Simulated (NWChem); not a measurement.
**COF2 (carbonyl fluoride) at B3LYP/aug-cc-pVDZ**

What is the vertical singlet–triplet gap of COF2 (carbonyl fluoride) at B3LYP/aug-cc-pVDZ? 

The calculation is run with NWChem 7.3.0.

1 further run of the same task is left out (set aside as unsound or not needed). Runs told in other sessions of the task aren't counted.

**The experiment to reproduce.**

NIST CCCBDB quotes, for the gas: dipole moment 0.95 D.

The results are compared with them further down.

## (1) The structure to begin with

The species is COF2 (4 atoms), meant as a singlet with charge 0. SMILES: `O=C(F)F`. The shape is that of a PBE0-D4/def2-TZVP optimisation.

Bond lengths: O1–C2 1.169 Å, C2–F3 1.309 Å, C2–F4 1.309 Å. Angles: O1–C2–F3 126.1°, O1–C2–F4 126.1°, F3–C2–F4 107.8°.

## (2) Energy and forces at B3LYP/aug-cc-pVDZ

Contents of cf2o.nw:

```
start cf2o
memory total 2200 mb

geometry noautosym nocenter noautoz
  O       -1.242660      -0.157400       0.153910
  C       -0.091830      -0.011630       0.011370
  F        0.845490      -0.826670       0.424670
  F        0.488990       0.995700      -0.589960
end

basis spherical bse
  * library aug-cc-pVDZ
end

dft
  xc b3lyp
  grid fine
  convergence energy 1e-08
  iterations 100
  mulliken
  print medium
end

task dft gradient
```

Run with:

```bash
$ nwchem cf2o.nw > cf2o.out
```

What it wrote:

```text
[...]
          Wavefunction type:  closed shell.
          No. of atoms     :     4
          No. of electrons :    32
[...]
          Charge           :     0
          Spin multiplicity:     1
[...]
          AO basis - number of functions:    92
[...]
              XC Information
              --------------
                         B3LYP Method XC Potential
                     Hartree-Fock (Exact) Exchange  0.200
                        Slater Exchange Functional  0.800 local
                    Becke 1988 Exchange Functional  0.720 non-local
              Lee-Yang-Parr Correlation Functional  0.810
                  VWN I RPA Correlation Functional  0.190 local
[...]
 d= 0,ls=0.0,diis     1   -312.8760628461 -4.33D+02  1.91D-02  1.72D+00     2.6
[...]
 d= 0,ls=0.0,diis    10   -313.0586216277 -1.11D-09  1.36D-07  5.30D-10    20.0
         Total DFT energy =     -313.058621627653
      One electron energy =     -670.504609450548
           Coulomb energy =      272.218914535659
    Exchange-Corr. energy =      -34.909358355333
 Nuclear repulsion energy =      120.136431642570
[...]
      Total Density - Mulliken Population Analysis
     ---------------------------------------------
    Atom       Charge   Shell Charges
 -----------   ------   -------------------------------------------------------
    1 O    8     8.27   2.01  0.85  0.95  0.12  2.84  1.40  0.06  0.02  0.02
    2 C    6     5.12   2.02  0.68  0.07 -0.04  1.97  0.07 -0.02  0.34  0.04
    3 F    9     9.30   2.01  0.90  1.03  0.13  3.34  1.79  0.09  0.01  0.01
    4 F    9     9.30   2.01  0.90  1.03  0.13  3.34  1.79  0.09  0.01  0.01
[...]
  wavefunction    = closed shell
                         DFT ENERGY GRADIENTS
    atom               coordinates                        gradient
                 x          y          z           x          y          z
   1 O      -2.348287  -0.297443   0.290848    0.021683   0.002746  -0.002685
   2 C      -0.173534  -0.021978   0.021486   -0.000984  -0.000122   0.000120
   3 F       1.597744  -1.562180   0.802510   -0.012849   0.011473  -0.005836
   4 F       0.924057   1.881600  -1.114863   -0.007849  -0.014097   0.008401
[...]
```

Run time: 30 s. Hardware: 1 thread of Intel Xeon Platinum 8259CL at 2.50GHz (Skylake/Cascade Lake), shared host; peak memory 0.11 GiB.

## (3) The triplet: a single-point energy at UB3LYP/aug-cc-pVDZ

Contents of cf2o.nw:

```
start cf2o
title "CF2O B3LYP"
memory total 2200 mb

geometry noautosym nocenter noautoz
O       -1.242660      -0.157400       0.153910
C       -0.091830      -0.011630       0.011370
F        0.845490      -0.826670       0.424670
F        0.488990       0.995700      -0.589960
end

basis spherical bse
* library aug-cc-pVDZ
end

dft
xc b3lyp
mult 3
grid fine
convergence energy 1e-08
maxiter 100
mulliken
end

task dft energy
```

Run with:

```bash
$ nwchem cf2o.nw > cf2o.out
```

What it wrote:

```text
[...]
          Wavefunction type:  spin polarized.
          No. of atoms     :     4
          No. of electrons :    32
[...]
          Charge           :     0
          Spin multiplicity:     3
[...]
          AO basis - number of functions:    92
[...]
              XC Information
              --------------
                         B3LYP Method XC Potential
                     Hartree-Fock (Exact) Exchange  0.200
                        Slater Exchange Functional  0.800 local
                    Becke 1988 Exchange Functional  0.720 non-local
              Lee-Yang-Parr Correlation Functional  0.810
                  VWN I RPA Correlation Functional  0.190 local
[...]
 d= 0,ls=0.0,diis     1   -312.5206067448 -4.33D+02  1.96D-01  4.72D-01     3.2
[...]
 d= 0,ls=0.0,diis    12   -312.8142132709 -5.38D-09  1.50D-07  4.23D-10    31.1
[...]
         Total DFT energy =     -312.814213270856
      One electron energy =     -670.479731968737
           Coulomb energy =      272.497164767419
    Exchange-Corr. energy =      -34.968077712108
 Nuclear repulsion energy =      120.136431642570
[...]
      Total Density - Mulliken Population Analysis
     ---------------------------------------------
    Atom       Charge   Shell Charges
 -----------   ------   -------------------------------------------------------
    1 O    8     8.10   2.01  0.87  0.97  0.11  2.79  1.27  0.03  0.02  0.03
    2 C    6     5.27   2.02  0.61  0.05 -0.04  2.19  0.15 -0.01  0.28  0.01
    3 F    9     9.32   2.01  0.90  1.03  0.13  3.34  1.80  0.09  0.01  0.02
    4 F    9     9.32   2.01  0.90  1.03  0.13  3.34  1.80  0.09  0.01  0.02
[...]
      <S2> =      2.0057 (Exact =     2.0000)
[...]
```

Run time: 32 s. Hardware: 1 thread of Intel Xeon Platinum 8259CL at 2.50GHz (Skylake/Cascade Lake), shared host; peak memory 0.11 GiB.

## (4) Results

At B3LYP/aug-cc-pVDZ:

```
                                        quantity          value
                           singlet: total energy  -313.05862 Eh
                          singlet: dipole moment         1.09 D
                            singlet: HOMO energy      -10.12 eV
                            singlet: LUMO energy       -0.89 eV
                          singlet: HOMO–LUMO gap        9.23 eV
               singlet: largest force on an atom     1.132 eV/Å
                           triplet: total energy  -312.81421 Eh
                          triplet: dipole moment         0.45 D
     triplet: HOMO energy (highest over α and β)       -3.43 eV
                                   triplet: ⟨S²⟩          2.006
vertical energy of the triplet above the singlet       6.651 eV
```

At this shape the triplet lies 6.65 eV (153 kcal/mol) above the singlet. The largest force (singlet) is 1.13 eV/Å: the shape isn't a stationary point for this species at this level. At B3LYP/aug-cc-pVDZ: Experiment gives 0.95 D for the dipole moment (NIST CCCBDB), so the computed value is 0.14 D (15 %) too high.
